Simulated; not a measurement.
# The cluster Ca2Si−: spin-state energies by level, part 2 of 2

Is the doublet the ground state of the cluster Ca2Si−? Other spin states are computed and compared level by level.

Gaussian basis; as each input shows. The steps go on from the part before.

### 10 Quartet, B2PLYP/def2-TZVPD

File in.yaml:

```yaml
crystal:
  periodic: [false, false, false]
  atoms:
    - {symbol: Ca, position_ang: [0.143877, -0.127276, -0.408550]}
    - {symbol: Ca, position_ang: [-0.954610, 0.121485, 3.961817]}
    - {symbol: Si, position_ang: [0.217332, -1.722509, 2.031032]}
basis:
  gaussian: {orbitals: def2-TZVPD, initial_orbitals: start.molden}
total_charge: -1
magnetization: {spin_polarized: true, initial_magnetization: 3}
hamiltonian: {xc: {name: B2PLYP}}
scf: {omitted_lower_state_checks: [starts]}
```

On the command line:

```console
> dft run in.yaml --threads 4 --pin off --events-out ev --progress --plain --max-ram 3916MiB
```

The log of the run:

```text
Functional definition: B2PLYP
  name "B2PLYP"
  cite "Grimme, J. Chem. Phys. 124, 034108 (2006) doi:10.1063/1.2148954"
  cite "Becke, Phys. Rev. A 38, 3098 (1988) doi:10.1103/PhysRevA.38.3098"
  cite "Lee, Yang & Parr, Phys. Rev. B 37, 785 (1988) doi:10.1103/PhysRevB.37.785"
  parameter a = 0.53
  parameter c = 0.27
  exchange = (1 - a)*b88_x + a*exact_x
  correlation = (1 - c)*lyp_c + c*(mp2_os + mp2_ss)
these checks for a lower state are left out or cut short: starts
1024 factors; integrals over basis functions are off by at most 6.7e-4 eV
mean field evaluation 1: about -44736.1890 eV, gradient 5.9e0 eV
mean field evaluation 2: about -44736.2921 eV, gradient 2.6e-1 eV
mean field evaluation 4: about -44736.3449 eV, gradient 1.2e-2 eV
mean field evaluation 8: about -44736.3449 eV, gradient 1.7e-6 eV
mean field -44736.34487368 eV, -1644.0303507239 hartree, gradient 4.5e-6 eV, S^2 3.884306; 0 other end points of the search recorded, 0 dependent functions left out
15 core orbitals not correlated: weight in the atoms' cores, before any rotation towards them, 1.000 or more for the frozen orbitals, at most 0.000 for the correlated occupied ones
reference -44736.34498941 eV, -1644.0303549770 hartree; 14, 11 occupied and 86, 89 virtual orbitals, 1024 factors
second order -17.00740077 eV of doubles, -0.00000000 eV of singles
Total energy: -44740.93698762 eV, -1644.1991077986 hartree
Checks for a lower state left out: starts
```

It took 4.1 s on 4 threads of Arm Neoverse V1, shared host.

⟨S²⟩ 3.884 (pure: 3.75).

### 11 Quartet, HF/STO-3G

in.yaml: that of step 10 with these lines changed.

```diff
@@ -7,6 +7,7 @@
 basis:
-  gaussian: {orbitals: def2-TZVPD, initial_orbitals: start.molden}
+  gaussian: {orbitals: STO-3G}
 total_charge: -1
 magnetization: {spin_polarized: true, initial_magnetization: 3}
-hamiltonian: {xc: {name: B2PLYP}}
+hamiltonian: {xc: hf}
 scf: {omitted_lower_state_checks: [starts]}
+output: {orbitals: {seedname: orbitals}}
```

Launched as before.

The log of the run:

```text
Functional definition: HF
  name "HF"
  cite "Fock, Z. Phys. 61, 126 (1930) doi:10.1007/BF01340294"
  parent pbe
  exchange = exact_x
  correlation = 0
these checks for a lower state are left out or cut short: starts
426 factors; integrals over basis functions are off by at most 1.4e-4 eV
mean field evaluation 1: about -44226.1240 eV, gradient 1.2e1 eV
mean field evaluation 2: about -44226.6817 eV, gradient 1.1e1 eV
mean field evaluation 4: about -44228.8052 eV, gradient 1.6e0 eV
mean field evaluation 8: about -44228.9567 eV, gradient 1.4e-1 eV
mean field evaluation 16: about -44228.9577 eV, gradient 1.7e-5 eV
mean field -44228.95768002 eV, -1625.3842152763 hartree, gradient 1.7e-5 eV, S^2 3.817168; 0 other end points of the search recorded, 0 dependent functions left out
reference -44228.95768002 eV, -1625.3842152763 hartree; 29, 26 occupied and 6, 9 virtual orbitals, 426 factors
Total energy: -44228.95768002 eV, -1625.3842152763 hartree
Checks for a lower state left out: starts
```

Run time: 0.2 s. Hardware: 4 threads of Arm Neoverse V1, shared host.

From the report: HOMO 2.03 eV, LUMO 9.24 eV (over both spins); ⟨S²⟩ 3.817 (pure: 3.75). Doubts: highest occupied level lies above zero.

### 12 Quartet, CCSD(T)/def2-TZVPPD

in.yaml: that of step 11 with these lines changed.

```diff
@@ -7,7 +7,7 @@
 basis:
-  gaussian: {orbitals: STO-3G}
+  gaussian: {orbitals: "def2-TZVPPD.json", initial_orbitals: start.molden}
 total_charge: -1
 magnetization: {spin_polarized: true, initial_magnetization: 3}
-hamiltonian: {xc: hf}
-scf: {omitted_lower_state_checks: [starts]}
+correlation: {method: ccsd_t}
+scf: {omitted_lower_state_checks: [starts, cluster_reference]}
 output: {orbitals: {seedname: orbitals}}
```

Same command.

The log of the run:

```text
Functional definition: HF
  name "HF"
  cite "Fock, Z. Phys. 61, 126 (1930) doi:10.1007/BF01340294"
  parent pbe
  exchange = exact_x
  correlation = 0
these checks for a lower state are left out or cut short: starts, cluster_reference
1046 factors; integrals over basis functions are off by at most 6.7e-4 eV
mean field evaluation 1: about -44691.9949 eV, gradient 1.7e1 eV
mean field evaluation 2: about -44692.6371 eV, gradient 1.2e0 eV
mean field evaluation 4: about -44692.7521 eV, gradient 8.7e-1 eV
mean field evaluation 8: about -44692.7930 eV, gradient 1.3e-2 eV
mean field -44692.79296829 eV, -1642.4298477216 hartree, gradient 3.0e-6 eV, S^2 4.282281; 0 other end points of the search recorded, 0 dependent functions left out
15 core orbitals not correlated: weight in the atoms' cores, before any rotation towards them, 1.000 or more for the frozen orbitals, at most 0.000 for the correlated occupied ones
reference -44692.79296829 eV, -1642.4298477216 hartree; 14, 11 occupied and 91, 94 virtual orbitals, 1046 factors
second order -13.16564810 eV of doubles, -0.00000000 eV of singles
cycle   1  -14.20928897 eV  change    -1.0e0 eV  update   1.3e-1
cycle   2  -14.64969244 eV  change   -4.4e-1 eV  update   7.1e-2
cycle   3  -14.78238911 eV  change   -1.3e-1 eV  update   5.1e-2
cycle   4  -14.80296398 eV  change   -2.1e-2 eV  update   3.0e-2
cycle   5  -14.82036161 eV  change   -1.7e-2 eV  update   1.3e-2
cycle   6  -14.83853198 eV  change   -1.8e-2 eV  update   6.5e-3
cycle   7  -14.84070895 eV  change   -2.2e-3 eV  update   3.2e-3
cycle   8  -14.84168462 eV  change   -9.8e-4 eV  update   1.6e-3
cycle   9  -14.84189362 eV  change   -2.1e-4 eV  update   7.8e-4
cycle  10  -14.84168040 eV  change    2.1e-4 eV  update   4.0e-4
cycle  11  -14.84170397 eV  change   -2.4e-5 eV  update   2.2e-4
cycle  12  -14.84173993 eV  change   -3.6e-5 eV  update   1.4e-4
cycle  13  -14.84176115 eV  change   -2.1e-5 eV  update   8.5e-5
cycle  14  -14.84174281 eV  change    1.8e-5 eV  update   5.3e-5
cycle  15  -14.84170053 eV  change    4.2e-5 eV  update   3.2e-5
cycle  16  -14.84169638 eV  change    4.1e-6 eV  update   1.6e-5
perturbative correction -0.58103652 eV, -0.0213526982 hartree
Total energy: -44708.21570119 eV, -1642.9966227017 hartree
Checks for a lower state left out: starts, cluster_reference
```

It took 11 s on 4 threads of Arm Neoverse V1, shared host; peak memory 0.9 GiB.

Hartree-Fock HOMO -1.70 eV, LUMO 3.33 eV (over both spins); ⟨S²⟩ 4.282 (pure: 3.75); T1 0.059. Doubts: large T1 diagnostic, spin contamination.

### 13 Quartet, MP2/def2-TZVPD

File in.yaml:

```yaml
crystal:
  periodic: [false, false, false]
  atoms:
    - {symbol: Ca, position_ang: [0.143877, -0.127276, -0.408550]}
    - {symbol: Ca, position_ang: [-0.954610, 0.121485, 3.961817]}
    - {symbol: Si, position_ang: [0.217332, -1.722509, 2.031032]}
basis:
  gaussian: {orbitals: def2-TZVPD, initial_orbitals: start.molden}
total_charge: -1
magnetization: {spin_polarized: true, initial_magnetization: 3}
correlation: {method: mp2}
scf: {omitted_lower_state_checks: [starts]}
output: {orbitals: {seedname: orbitals}}
```

Same command.

The log of the run:

```text
Functional definition: HF
  name "HF"
  cite "Fock, Z. Phys. 61, 126 (1930) doi:10.1007/BF01340294"
  parent pbe
  exchange = exact_x
  correlation = 0
these checks for a lower state are left out or cut short: starts
1024 factors; integrals over basis functions are off by at most 6.7e-4 eV
mean field evaluation 1: about -44691.9982 eV, gradient 1.7e1 eV
mean field evaluation 2: about -44692.6403 eV, gradient 1.1e0 eV
mean field evaluation 4: about -44692.7518 eV, gradient 8.3e-1 eV
mean field evaluation 8: about -44692.7921 eV, gradient 1.5e-2 eV
mean field -44692.79211536 eV, -1642.4298163768 hartree, gradient 6.8e-6 eV, S^2 4.281898; 0 other end points of the search recorded, 0 dependent functions left out
15 core orbitals not correlated: weight in the atoms' cores, before any rotation towards them, 1.000 or more for the frozen orbitals, at most 0.000 for the correlated occupied ones
reference -44692.79211536 eV, -1642.4298163768 hartree; 14, 11 occupied and 86, 89 virtual orbitals, 1024 factors
second order -13.13072453 eV of doubles, -0.00000000 eV of singles
Total energy: -44705.92283988 eV, -1642.9123616029 hartree
Checks for a lower state left out: starts
```

Run time: 1.8 s. Hardware: 4 threads of Arm Neoverse V1, shared host.

Report: Hartree-Fock HOMO -1.70 eV, LUMO 3.33 eV (over both spins); ⟨S²⟩ 4.282 (pure: 3.75). Doubts: spin contamination.

### 14 Quartet, RPA/def2-TZVPD

in.yaml: that of step 13 with these lines changed.

```diff
@@ -10,4 +10,4 @@
 magnetization: {spin_polarized: true, initial_magnetization: 3}
-correlation: {method: mp2}
+hamiltonian: {xc: pbe}
+correlation: {method: rpa}
 scf: {omitted_lower_state_checks: [starts]}
-output: {orbitals: {seedname: orbitals}}
```

Same command.

The log of the run:

```text
Functional definition: PBE
  name "PBE"
  cite "Perdew, Burke & Ernzerhof, Phys. Rev. Lett. 77, 3865 (1996) doi:10.1103/PhysRevLett.77.3865"
  parent pbe
  parameter kappa = 0.804
  parameter beta = 0.06672455060314922
  exchange = pbe_x(kappa = kappa, mu = beta*pi^2/3)
  correlation = pbe_c(beta = beta)
these checks for a lower state are left out or cut short: starts
1024 factors; integrals over basis functions are off by at most 6.7e-4 eV
mean field evaluation 1: about -44736.5098 eV, gradient 6.0e0 eV
mean field evaluation 2: about -44736.5941 eV, gradient 1.8e-1 eV
mean field evaluation 4: about -44736.5974 eV, gradient 1.5e-2 eV
mean field evaluation 8: about -44736.5974 eV, gradient 1.3e-6 eV
mean field -44736.59743089 eV, -1644.0396320302 hartree, gradient 1.3e-6 eV, S^2 3.787123; 0 other end points of the search recorded, 0 dependent functions left out
15 core orbitals not correlated: weight in the atoms' cores, before any rotation towards them, 1.000 or more for the frozen orbitals, at most 0.000 for the correlated occupied ones
reference -44691.34269418 eV, -1642.3765511312 hartree; 14, 11 occupied and 86, 89 virtual orbitals, 1024 factors
Total energy: -44714.66549773 eV, -1643.2336483529 hartree
Checks for a lower state left out: starts
```

Wall time 3.1 s (4 threads of Arm Neoverse V1, shared host).

Report: ⟨S²⟩ 3.787 (pure: 3.75).

### 15 Quartet less doublet

The doublet's energies are those of its earlier runs, whose logs aren't repeated here.

```csv
level,quartet less doublet (kcal/mol),time
HF/STO-3G†,-23.3,1.1 s
HF/def2-TZVPD†,-9.9,
HF/def2-TZVPPD†,-9.9,
PBE-D4/def2-TZVPD,+2.1,6.1 s
r2SCAN-D4/def2-TZVPD†,+2.9,24 s
PBE0-D4/def2-TZVPD,-2.7,44 s
HSE06-D4/def2-TZVPD,-2.3,10 s
CAM-B3LYP-D4/def2-TZVPD†,-5.9,16 s
ωB97M-V/def2-TZVPD,-0.6,35 s
B2PLYP/def2-TZVPD†,-3.8,20 s
PBE-QIDH/def2-TZVPD†,-5.9,22 s
RPA/def2-TZVPD,-3.9,6.8 s
MP2/def2-TZVPD†,-11.7,7.3 s
MP2/def2-TZVPPD†,-11.6,
CCSD/def2-TZVPPD†,-10.8,
CCSD(T)/def2-TZVPPD†,-10.7,29 s
```

Times add the two runs; a level without a time comes out of a correlated run. † marks a level with a doubtful state (flagged, unstable, out of aufbau order, or strongly spin-contaminated); such levels are left out of the summary. CCSD(T)/def2-TZVPPD is no safe reference here (large T1 diagnostic, spin contamination, state flagged by the program).

### 16 Results

This closing draws on all 2 parts.

```
                                       quantity                                     value
quartet less doublet, functionals in def2-TZVPD  -2.7 (PBE0-D4) to +2.1 kcal/mol (PBE-D4)
```

**Reading.** The functionals disagree: 3 of 4 put the quartet below the doublet, over a spread of 4.8 kcal/mol. These are electronic energies, without zero-point motion, entropy or surroundings.

The anion's highest level is positive in at least one run, so there the basis alone may hold the extra electron.
